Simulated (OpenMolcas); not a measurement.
**C2H8Si (dimethylsilane) at N12/ANO-RCC-VDZP (DKH2)**

Aim: the vertical electron affinity of C2H8Si (dimethylsilane) at N12/ANO-RCC-VDZP (DKH2), from 2 runs. 

The results are computed with OpenMolcas 26.06.

**What was measured.**

NIST CCCBDB quotes, for the gas: dipole moment 0.75 D.

The runs below are set against these values where they give the same quantity.

**1. The system as given**

C2H8Si: 11 atoms, total charge 0, spin state singlet. As SMILES, `C[SiH2]C`. Geometry: relaxed at PBE0-D4/def2-TZVP.

Bond lengths: C1–Si2 1.872 Å, Si2–C3 1.872 Å, C1–H4 1.092 Å, C1–H5 1.093 Å, C1–H6 1.093 Å, Si2–H7 1.491 Å, Si2–H8 1.491 Å, C3–H9 1.093 Å, C3–H10 1.092 Å, C3–H11 1.093 Å. Some angles: C1–Si2–C3 111.5°, C1–Si2–H7 109.5°, C1–Si2–H8 109.5°, C3–Si2–H7 109.5°, C3–Si2–H8 109.5°, Si2–C1–H4 111.0°, Si2–C1–H5 110.9°, Si2–C1–H6 110.9°, Si2–C3–H9 110.9°, Si2–C3–H10 111.0°.

**2. Energy and forces at N12/ANO-RCC-VDZP (DKH2)**

job.inp

```
&gateway
  coord
  11
  bohr
  C     -1.98459038     1.82774311    -1.24948691
  Si    -0.58430332    -1.23436910    -0.16554001
  C      2.54470520    -0.74133956     1.40916877
  H     -3.80930992     1.52482001    -2.16581511
  H     -0.74020572     2.76769288    -2.60366465
  H     -2.27693101     3.10841050     0.34411913
  H     -0.26437268    -2.95590960    -2.37368499
  H     -2.35289800    -2.49311568     1.63140056
  H      3.88943431     0.14210740     0.11413946
  H      3.34972853    -2.53601246     2.03599093
  H      2.35233108     0.48225811     3.06192324
  basis=ANO-RCC-VDZP
  group=NoSym

&seward
  gridinput
  Grid=UltraFine
  End of Grid

&scf
  ksdft=2
  1.0 GGA_X_N12
  1.0 GGA_C_N12
  prorbitals=0

&alaska
```

Command:

```
$ export MOLCAS_MEM=1860
$ pymolcas job.inp > job.log
```

Log:

```text
--- Start Module: gateway ---
[...]
--- Stop Module: gateway /rc=_RC_ALL_IS_WELL_ ---
[...]
      Basis functions           86
[...]
--- Start Module: scf ---
[...]
       Convergence after  12 Iterations
[...]
::    Total KS-DFT energy                            -371.1253878689
[...]
      Total spin, S                                     0.0000000000
[...]
      Total electronic charge=   34.000000
      Total            charge=   -0.000000
[...]
      Dipole Moment (debye):
      Origin of the operator (angstrom)=   -0.0835   -0.1891   -0.0235
                   X=  3.5457E-01               Y=  7.3027E-01               Z=  1.0060E-01           Total=  8.1800E-01
      Quadrupole Moment (debye*angstrom):
[...]
--- Stop Module: scf /rc=_RC_ALL_IS_WELL_ ---
[...]
--- Start Module: alaska ---
[...]
 *              Molecular gradients               *
 **************************************************
  Irreducible representation: a
 ------------------------------------------------------------------------------------------
                              X                       Y                       Z
 ------------------------------------------------------------------------------------------
  C1                3.04152694249105E-04   -3.76984377653322E-04    2.53527252577435E-04
  SI2              -1.73072378061967E-04   -2.71848139995257E-04   -4.18335939142978E-05
  C3               -4.96222394009038E-04    9.67221027922127E-05   -2.62469372651175E-04
  H4               -2.19443600785141E-03   -6.58107860092794E-04   -1.07149561827224E-03
  H5                1.79176367785949E-03    9.51259685603834E-04   -1.65065744847492E-03
  H6               -2.04556483972440E-04    1.36552639805521E-03    2.16317425747459E-03
  H7                1.62414390298349E-04   -8.53363614184310E-04   -1.09106186036545E-03
  H8               -8.60675933146204E-04   -6.14567682142297E-04    8.78916796509532E-04
[...]
--- Stop Module: alaska /rc=_RC_ALL_IS_WELL_ ---
[...]
```

It took 2.9 min on 1 thread of Arm Neoverse N1, shared host; peak memory 0.52 GiB.

**3. The doublet anion**

job.inp: that of step 2 with these lines changed.

```diff
@@ -1,3 +1,6 @@
-&gateway
-  coord
+* C2H8Si Kohn-Sham DFT
+>>> EXPORT MOLCAS_PRINT=2
+
+&GATEWAY
+  Coord
   11
@@ -15,7 +18,7 @@
   H      2.35233108     0.48225811     3.06192324
-  basis=ANO-RCC-VDZP
-  group=NoSym
+  Basis=ANO-RCC-VDZP
+  Group=NoSym
 
-&seward
-  gridinput
+&SEWARD
+  GridInput
   Grid=UltraFine
@@ -23,8 +26,11 @@
 
-&scf
-  ksdft=2
+&SCF
+  UHF
+  Charge=-1
+  Spin=2
+  KSDFT=2
   1.0 GGA_X_N12
   1.0 GGA_C_N12
-  prorbitals=0
+  PrOrbitals=0
 
-&alaska
+&ALASKA
```

Command:

```
$ export MOLCAS_MEM=1860
$ pymolcas job.inp > job.log
```

Log:

```text
--- Start Module: gateway ---
[...]
--- Stop Module: gateway /rc=_RC_ALL_IS_WELL_ ---
[...]
      Basis functions           86
[...]
--- Start Module: scf ---
[...]
       Convergence after  18 Iterations
[...]
::    Total KS-DFT energy                            -371.0787412901
[...]
      Total spin, S                                     0.5008417933
[...]
      Total electronic charge=   35.000000
      Total            charge=   -1.000000
[...]
      Dipole Moment (debye):
      Origin of the operator (angstrom)=   -0.0835   -0.1891   -0.0235
                   X= -6.7181E-01               Y= -1.3811E+00               Z= -1.9063E-01           Total=  1.5476E+00
      Center of Charge (angstrom)
[...]
--- Stop Module: scf /rc=_RC_ALL_IS_WELL_ ---
[...]
--- Start Module: alaska ---
[...]
 *              Molecular gradients               *
 **************************************************
  Irreducible representation: a
 ------------------------------------------------------------------------------------------
                              X                       Y                       Z
 ------------------------------------------------------------------------------------------
  C1               -1.04002845814843E-03    1.00982023438956E-03   -6.08963935514684E-04
  SI2              -3.60856868035064E-03   -7.33893066194913E-03   -1.01831874330915E-03
  C3                1.32416048434347E-03   -3.12404516188108E-04    7.33824624468582E-04
  H4                3.09621296537888E-03   -9.50573796835150E-04    1.72032120216148E-03
  H5                2.07444485657549E-03    4.99418559947618E-04   -1.75369552909910E-03
  H6               -1.67614802137672E-04    9.69130067358215E-04    2.53288975223631E-03
  H7                8.66016905154560E-04    5.90170715839999E-04   -8.95403548446527E-04
  H8               -1.60902059458401E-04    8.29895302895789E-04    1.08241119559027E-03
[...]
--- Stop Module: alaska /rc=_RC_ALL_IS_WELL_ ---
[...]
```

Wall time 4.4 min (1 thread of Arm Neoverse N1, shared host); peak memory 0.52 GiB.

**4. What came out**

Level: N12/ANO-RCC-VDZP (DKH2).

| quantity | value |
| --- | --- |
| singlet C2H8Si: total energy | -371.12539 Eh |
| singlet C2H8Si: dipole moment | 0.82 D |
| singlet C2H8Si: HOMO energy | -7.33 eV |
| singlet C2H8Si: LUMO energy | -0.46 eV |
| singlet C2H8Si: HOMO–LUMO gap | 6.87 eV |
| singlet C2H8Si: largest force on an atom | 0.135 eV/Å |
| doublet anion: total energy | -371.07874 Eh |
| doublet anion: HOMO energy (highest over α and β) | 3.24 eV |
| doublet anion: ⟨S²⟩ | 0.752 |
| vertical electron affinity (to the doublet anion) | -1.269 eV |

This program's gradients are faulty for this kind of reference, so any forces in the log (doublet anion) can't be trusted; the energy can. The anion lies 1.27 eV (122 kJ/mol) above the neutral: the electron isn't bound at this level, and such a value depends on the basis. Without diffuse functions anions come out too high. At N12/ANO-RCC-VDZP: The measured dipole moment is 0.75 D (NIST CCCBDB); the computed value is 0.07 D (9 %) too high. Mulliken charges (doublet anion) run from -0.33 on H4 to +0.63 on Si2; they depend strongly on the basis. The HOMO (doublet anion) lies at positive energy, 3.24 eV, as semi-local functionals often give for anions; only total energies tell whether the electron is bound.
